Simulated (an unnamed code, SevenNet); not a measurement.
Lattice constant a (Å) along a series of related solids, from the machine-learned potential SevenNet-0 (trained on PBE and PBE+U data); B3LYP (VWN-RPA form) in the unnamed code (PAW).

```
solid   SevenNet-0  B3LYP (VWN-RPA form)  measured
------  ----------  --------------------  --------
bcc V        2.999                 2.986     3.021
bcc Fe       2.846                 2.923     2.853
fcc Ni       3.505                 3.549     3.508
fcc Cu       3.613                 3.690    3.595¶
```

B3LYP (VWN-RPA form) less measured, from the printed values: bcc V -1.16 %, bcc Fe +2.45 %, fcc Ni +1.17 %, fcc Cu +2.64 %.

A member of the series is missing where a level wasn't run or failed, where a doubt is noted on the run or the magnetic state, for phases of high temperature or layered ones, and where values are held back for tests.

The unnamed code's runs of these crystals have no spin polarisation, but for bcc Fe, fcc Ni. Meta-GGAs and exact exchange favour moments, which can bear on bcc V, bcc Fe, fcc Ni.

Density-functional runs with spin start from parallel moments for bcc Fe, parallel moments for fcc Ni.

Exact exchange on metals is sensitive to the k mesh.

The unnamed code's density-functional and Hartree–Fock values are scalar-relativistic unless marked +SOC, with PAW data made under PBE.

Measured values are for low temperature or corrected to a static lattice. References as tabulated in Mejia-Rodriguez and Trickey (2018), arXiv:1807.09216; Csonka et al. (2009), arXiv:0903.4037.

¶ marks references of a special kind: fcc Cu, 3.595 Å (measured, low-temperature or extrapolated to 0 K; zero-point anharmonic expansion removed; as tabulated in Csonka et al. (2009), arXiv:0903.4037).

Machine-learned potentials (SevenNet-0) are trained on DFT data: a solid inside that data is no test of them.

The unnamed code is a program for electronic structure.
